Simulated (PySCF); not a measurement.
**1-Hexyne: electronic excitations at several levels of theory**

Aim: compute the electronic excitations of 1-Hexyne (`C#CCCCC`) at several levels, and see how far they spread and what each costs.

Computed with PySCF 2.14.0, with density-fitted response routines of our own, on a single molecule in the gas phase. Atoms are numbered from 0 throughout.

**What was measured.**

NIST CCCBDB Release 22 (SRD 101), experimental dipoles reports, for the gas: dipole moment 0.83 D.

From NIST CCCBDB Release 22 (SRD 101), experimental polarizabilities, for the gas: polarisability 10.9 Å³.

How close the calculation comes is told below.

### 1 Starting geometry

16 atoms, charge 0, multiplicity 1; geometry from: MMFF94s. The atoms were then displaced at random by about 0.03 Å, so the start is not that level's minimum.

Bonds of the start (Å): C0–C1 1.23, C1–C2 1.50, C2–C3 1.40, C3–C4 1.63, C4–C5 1.54, C0–H6 1.09, C2–H7 1.10, C2–H8 1.02, C3–H9 1.06, C3–H10 1.13, C4–H11 1.04, C4–H12 1.08, C5–H13 1.11, C5–H14 1.07, C5–H15 1.07.

### 2 Geometry optimisation at PBE0-D3(BJ)/def2-SVP

The job: settings as JSON, then the geometry in Å.

```
{"job": {"xc": "PBE0", "basis": "def2-SVP", "d3": "d3bj", "grid": 1, "shake": 0.03, "kind": "geom"}, "charge": 0, "multiplicity": 1}
C      3.525410     0.986170    -0.071710
C      2.490970     0.328040    -0.003770
C      1.279110    -0.551820     0.083580
C      0.135870     0.255870     0.015430
C     -1.190480    -0.687690     0.104900
C     -2.492380     0.133160     0.046720
H      4.341340     1.697080    -0.160710
H      1.428270    -1.075260     1.043630
H      1.367340    -1.274580    -0.635090
H     -0.010790     0.792770    -0.892500
H     -0.020240     0.990260     0.853520
H     -1.144000    -1.410240    -0.646930
H     -1.237170    -1.182940     1.057920
H     -2.597630     0.860250     0.884950
H     -2.570040     0.619160    -0.898620
H     -3.339920    -0.514190     0.157490
```

On the command line:

```sh
$ OMP_NUM_THREADS=1 python probes_run.py task.json out
```

This one command runs all jobs of the session in turn.

Standard output:

```text
step   0  E = -234.10673376  max force = 0.130115
step   1  E = -234.13604922  max force = 0.033784
step   2  E = -234.14063774  max force = 0.010165
step   3  E = -234.14108186  max force = 0.003340
step   4  E = -234.14116328  max force = 0.001071
step   5  E = -234.14117738  max force = 0.000258
optimisation converged
```

Wall time 39 s (1 thread of Arm Neoverse V1, shared host); peak memory 0.5 GiB.

Along the way:

| step | energy from step 0 (eV) | largest force component (eV/Å) |
| --- | --- | --- |
| 0 | 0.0000 | 6.6908 |
| 1 | -0.7977 | 1.7372 |
| 2 | -0.9226 | 0.5227 |
| 3 | -0.9347 | 0.1717 |
| 4 | -0.9369 | 0.0551 |
| 5 | -0.9373 | 0.0133 |

Distances of close pairs at the start and the end, largest changes first:

| bond | before (Å) | after (Å) | change (Å) |
| --- | --- | --- | --- |
| C2–C3 | 1.401 | 1.530 | +0.128 |
| C3–C4 | 1.630 | 1.522 | -0.108 |
| C2–H8 | 1.023 | 1.104 | +0.081 |
| C4–H11 | 1.044 | 1.105 | +0.061 |
| C1–C2 | 1.500 | 1.457 | -0.043 |
| C3–H9 | 1.065 | 1.103 | +0.038 |
| C5–H14 | 1.066 | 1.102 | +0.036 |
| C4–H12 | 1.075 | 1.105 | +0.030 |

The end geometry stands in the next job.

| at the end point | value |
| --- | --- |
| rotational constants (GHz, main isotopes) | 15.036, 1.319, 1.250 |
| dipole moment (D) | 0.88 |

### 3 Excited states and response: CAM-B3LYP/def2-SVPD

The job: settings as JSON, then the geometry in Å.

```
{"job": {"kind": "uv", "xc": "CAM-B3LYP", "basis": "def2-SVPD", "ip": true}, "charge": 0, "multiplicity": 1}
C      3.484270     1.078275    -0.118650
C      2.522954     0.348985    -0.014648
C      1.350828    -0.506887     0.112183
C      0.024555     0.252354     0.040681
C     -1.184971    -0.663832     0.159346
C     -2.509440     0.075351     0.059965
H      4.340788     1.719347    -0.212875
H      1.412065    -1.058477     1.067111
H      1.380697    -1.276138    -0.679561
H     -0.019018     0.813354    -0.908368
H      0.001033     1.010311     0.842005
H     -1.132235    -1.438729    -0.626133
H     -1.134295    -1.209229     1.118572
H     -2.601475     0.838127     0.849768
H     -2.605383     0.593212    -0.907878
H     -3.364714    -0.609985     0.157293
```

Level: TDDFT CAM-B3LYP/def2-SVPD, vertical, gas phase, core orbitals frozen in the response.

Standard output:

```text
coarse grid: 12720 points
cycle   1  E = -234.2060990501  dE =  5.541e-01  |g| = 3.177e-01  |ddm| = 9.058e+00
cycle   2  E = -234.2230570193  dE = -1.696e-02  |g| = 2.224e-01  |ddm| = 1.731e+00
cycle   3  E = -234.2355208219  dE = -1.246e-02  |g| = 4.751e-02  |ddm| = 5.177e-01
cycle   4  E = -234.2357949466  dE = -2.741e-04  |g| = 3.604e-02  |ddm| = 1.581e-01
cycle   5  E = -234.2361109661  dE = -3.160e-04  |g| = 5.738e-03  |ddm| = 8.525e-02
cycle   6  E = -234.2361187387  dE = -7.773e-06  |g| = 1.260e-03  |ddm| = 1.400e-02
final grid: 120968 points
cycle   7  E = -234.2882884154  dE = -3.227e-05  |g| = 3.566e-03  |ddm| = 9.248e-02
cycle   8  E = -234.2882884091  dE =  6.369e-09  |g| = 3.633e-03  |ddm| = 1.285e-02
cycle   9  E = -234.2882917290  dE = -3.320e-06  |g| = 7.040e-04  |ddm| = 5.320e-03
cycle  10  E = -234.2882918380  dE = -1.089e-07  |g| = 2.137e-04  |ddm| = 1.398e-03
cycle  11  E = -234.2882918492  dE = -1.118e-08  |g| = 3.872e-05  |ddm| = 4.297e-04
cycle  12  E = -234.2882918496  dE = -4.071e-10  |g| = 5.523e-06  |ddm| = 8.805e-05
converged SCF energy = -234.2882918496

Static polarisability (au): isotropic 72.772, principal 58.429 64.204 95.683

Singlet excitations
state   eV       nm        f      main configurations
  1   6.5201    190.2   0.00000   H->L+4 0.39, H-1->L+3 0.26, H->L+5 0.12
  2   6.7870    182.7   0.00282   H->L+3 0.40, H-1->L+4 0.29, H-1->L+5 0.08
  3   6.7997    182.3   0.00033   H-1->L+3 0.56, H->L+4 0.18, H-1->L+6 0.08
  4   7.4762    165.8   0.03136   H->L 0.45, H->L+1 0.34, H->L+2 0.12
  5   7.5146    165.0   0.04533   H-1->L 0.49, H-1->L+1 0.32, H-1->L+2 0.12
  6   8.3151    149.1   0.01553   H->L+5 0.48, H->L+2 0.34, H->L 0.09
  7   8.3310    148.8   0.03782   H-1->L+5 0.38, H-1->L+2 0.34, H-1->L 0.15
  8   8.6261    143.7   0.01020   H-1->L+1 0.40, H-1->L+2 0.25, H-1->L+7 0.14
  9   8.6591    143.2   0.00511   H->L+1 0.34, H->L+2 0.27, H->L+7 0.12
 10   8.7876    141.1   0.06414   H-1->L+5 0.31, H-1->L+2 0.17, H-1->L+4 0.14

Triplet excitations (Tamm-Dancoff, eV): 5.3608 5.8714 5.8774 6.5634
Vertical ionisation energy (delta-SCF) = 10.0300 eV
```

Run time: 2 min. Hardware: 1 thread of Arm Neoverse V1, shared host; peak memory 0.92 GiB.

Frontier orbitals and where they lie:

| orbital | eV | atoms |
| --- | --- | --- |
| HOMO−3 | -11.01 | C4 26 %, C3 22 %, C5 15 % |
| HOMO−2 | -10.69 | C4 25 %, C3 17 %, H12 10 % |
| HOMO−1 | -9.03 | C0 40 %, C1 38 %, C2 7 % |
| HOMO | -9.01 | C0 41 %, C1 39 %, C2 9 % |
| LUMO | 1.34 | C4 13 %, C5 12 %, C2 11 % |
| LUMO+1 | 1.75 | C5 20 %, C0 16 %, C1 9 % |
| LUMO+2 | 1.99 | C0 21 %, H11 8 %, H12 8 % |

With each of the 10 states as a Gaussian band of 0.4 eV half-width at 1/e, the curve within the window shown has maxima at 165 nm (ε 3,100), 143 nm (ε 4,100) L/(mol cm). Beyond the last state computed it falls off for lack of states. The curve at chosen wavelengths:

```csv
nm,ε (L/mol/cm)
136,1712
139,3131
142,3973
145,3953
148,3355
150,2803
153,2063
156,1841
159,2255
162,2881
165,3132
168,2776
171,2029
173,1502
176,866
179,474
182,271
185,170
188,113
191,74
194,45
196,31
199,17
202,8
205,4
208,2
```

Ground-state properties from the same run:

| property | computed | measured |
| --- | --- | --- |
| dipole moment (D) | 0.91 | 0.83 |
| polarisability (Å³) | 10.78 | 10.90 |
| HOMO–LUMO gap (eV) | 10.35 | – |
| −ε(HOMO) (eV) | 9.01 | – |

Measured: gas; NIST CCCBDB Release 22 (SRD 101), experimental dipoles; gas; NIST CCCBDB Release 22 (SRD 101), experimental polarizabilities.

### 4 TDDFT and polarisability: wB97X-D/def2-SVPD

The job, as its differences from that of step 3:

```diff
@@ -1,2 +1,2 @@
-{"job": {"kind": "uv", "xc": "CAM-B3LYP", "basis": "def2-SVPD", "ip": true}, "charge": 0, "multiplicity": 1}
+{"job": {"kind": "uv", "xc": "wB97X-D", "basis": "def2-SVPD", "ip": true}, "charge": 0, "multiplicity": 1}
 C      3.484270     1.078275    -0.118650
```

Method: TDDFT wB97X-D/def2-SVPD, vertical, gas phase, core orbitals frozen in the response.

Standard output:

```text
coarse grid: 12720 points
cycle   1  E = -234.2854577098  dE =  5.974e-01  |g| = 2.923e-01  |ddm| = 7.706e+00
cycle   2  E = -234.3040922326  dE = -1.863e-02  |g| = 1.710e-01  |ddm| = 1.415e+00
cycle   3  E = -234.3110892427  dE = -6.997e-03  |g| = 4.648e-02  |ddm| = 5.315e-01
cycle   4  E = -234.3114531411  dE = -3.639e-04  |g| = 2.993e-02  |ddm| = 1.786e-01
cycle   5  E = -234.3116747426  dE = -2.216e-04  |g| = 4.351e-03  |ddm| = 8.518e-02
cycle   6  E = -234.3116795336  dE = -4.791e-06  |g| = 1.027e-03  |ddm| = 1.816e-02
final grid: 120968 points
cycle   7  E = -234.3527085157  dE = -8.908e-05  |g| = 3.060e-03  |ddm| = 1.943e-01
cycle   8  E = -234.3527106913  dE = -2.176e-06  |g| = 1.617e-03  |ddm| = 1.740e-02
cycle   9  E = -234.3527113291  dE = -6.378e-07  |g| = 5.259e-04  |ddm| = 4.358e-03
cycle  10  E = -234.3527113868  dE = -5.773e-08  |g| = 3.166e-04  |ddm| = 1.755e-03
cycle  11  E = -234.3527114116  dE = -2.478e-08  |g| = 4.884e-05  |ddm| = 5.212e-04
cycle  12  E = -234.3527114124  dE = -7.642e-10  |g| = 1.435e-05  |ddm| = 1.316e-04
converged SCF energy = -234.3527114124

Static polarisability (au): isotropic 73.033, principal 58.648 64.531 95.919

Singlet excitations
state   eV       nm        f      main configurations
  1   6.6033    187.8   0.00000   H->L+4 0.37, H-1->L+3 0.29, H->L+2 0.17
  2   6.8575    180.8   0.00247   H->L+3 0.45, H-1->L+4 0.27, H-1->L+2 0.13
  3   6.8679    180.5   0.00032   H-1->L+3 0.62, H->L+4 0.17, H->L+2 0.08
  4   7.6610    161.8   0.04375   H->L 0.44, H->L+1 0.35, H->L+2 0.13
  5   7.7098    160.8   0.05810   H-1->L 0.48, H-1->L+1 0.34, H-1->L+2 0.12
  6   8.6414    143.5   0.01449   H->L+5 0.48, H->L+2 0.21, H->L+4 0.12
  7   8.6607    143.2   0.05385   H-1->L+5 0.41, H-1->L+2 0.26, H-1->L 0.11
  8   9.0251    137.4   0.01444   H-1->L+2 0.28, H-1->L+1 0.24, H-1->L+7 0.13
  9   9.0549    136.9   0.01806   H->L+2 0.28, H->L+5 0.23, H->L+4 0.16
 10   9.1093    136.1   0.15825   H-1->L+5 0.26, H-1->L 0.19, H-1->L+8 0.14

Triplet excitations (Tamm-Dancoff, eV): 5.4694 6.0449 6.0489 6.6439
Vertical ionisation energy (delta-SCF) = 9.9709 eV
```

It took 2 min on 1 thread of Arm Neoverse V1, shared host; peak memory 0.87 GiB.

This run: HOMO -9.53 eV, LUMO 2.33 eV; lowest singlet 6.60 eV.

### 5 Ultraviolet spectrum: LC-wPBE/def2-SVPD

The job, as its differences from that of step 4:

```diff
@@ -1,2 +1,2 @@
-{"job": {"kind": "uv", "xc": "wB97X-D", "basis": "def2-SVPD", "ip": true}, "charge": 0, "multiplicity": 1}
+{"job": {"kind": "uv", "xc": "LC-wPBE", "basis": "def2-SVPD", "ip": true}, "charge": 0, "multiplicity": 1}
 C      3.484270     1.078275    -0.118650
```

Level: TDDFT LC-wPBE/def2-SVPD, vertical, gas phase, core orbitals frozen in the response.

Standard output:

```text
coarse grid: 12720 points
cycle   1  E = -234.2083073532  dE =  7.154e-01  |g| = 2.802e-01  |ddm| = 7.509e+00
cycle   2  E = -234.2303433907  dE = -2.204e-02  |g| = 1.378e-01  |ddm| = 1.297e+00
cycle   3  E = -234.2343764777  dE = -4.033e-03  |g| = 6.093e-02  |ddm| = 5.931e-01
cycle   4  E = -234.2351903107  dE = -8.138e-04  |g| = 2.656e-02  |ddm| = 1.865e-01
cycle   5  E = -234.2353607315  dE = -1.704e-04  |g| = 3.368e-03  |ddm| = 9.359e-02
cycle   6  E = -234.2353637629  dE = -3.031e-06  |g| = 8.701e-04  |ddm| = 1.552e-02
final grid: 120968 points
cycle   7  E = -234.2802924819  dE = -2.503e-05  |g| = 3.396e-03  |ddm| = 1.401e-01
cycle   8  E = -234.2802943094  dE = -1.828e-06  |g| = 2.324e-03  |ddm| = 2.071e-02
cycle   9  E = -234.2802956080  dE = -1.299e-06  |g| = 3.463e-04  |ddm| = 3.559e-03
cycle  10  E = -234.2802956269  dE = -1.891e-08  |g| = 2.286e-04  |ddm| = 1.752e-03
cycle  11  E = -234.2802956397  dE = -1.272e-08  |g| = 3.345e-05  |ddm| = 4.708e-04
cycle  12  E = -234.2802956400  dE = -3.873e-10  |g| = 8.719e-06  |ddm| = 1.045e-04
converged SCF energy = -234.2802956400

Static polarisability (au): isotropic 70.709, principal 56.988 62.436 92.704

Singlet excitations
state   eV       nm        f      main configurations
  1   6.5890    188.2   0.00002   H->L+5 0.45, H-1->L+3 0.27
  2   6.9496    178.4   0.00163   H->L+3 0.38, H-1->L+5 0.35
  3   6.9580    178.2   0.00050   H-1->L+3 0.48, H->L+5 0.26
  4   8.1146    152.8   0.04304   H->L 0.46, H->L+1 0.39
  5   8.1787    151.6   0.05893   H-1->L 0.47, H-1->L+1 0.38
  6   9.1452    135.6   0.01047   H->L+2 0.30, H->L+4 0.30, H->L+5 0.19
  7   9.1977    134.8   0.04785   H-1->L+4 0.34, H-1->L+2 0.30, H-1->L+5 0.11
  8   9.5286    130.1   0.00149   H-2->L 0.71, H-2->L+1 0.10
  9   9.6509    128.5   0.37945   H-1->L+2 0.23, H-1->L+8 0.16, H-1->L+4 0.15
 10   9.6773    128.1   0.04778   H->L+2 0.35, H->L+4 0.28, H->L+8 0.18

Triplet excitations (Tamm-Dancoff, eV): 5.2508 5.8294 5.8348 6.6447
Vertical ionisation energy (delta-SCF) = 10.1295 eV
```

It took 1.8 min on 1 thread of Arm Neoverse V1, shared host; peak memory 0.85 GiB.

Key values: HOMO -10.44 eV, LUMO 2.44 eV; lowest singlet 6.59 eV.

(Continued in part 2 of 2.)
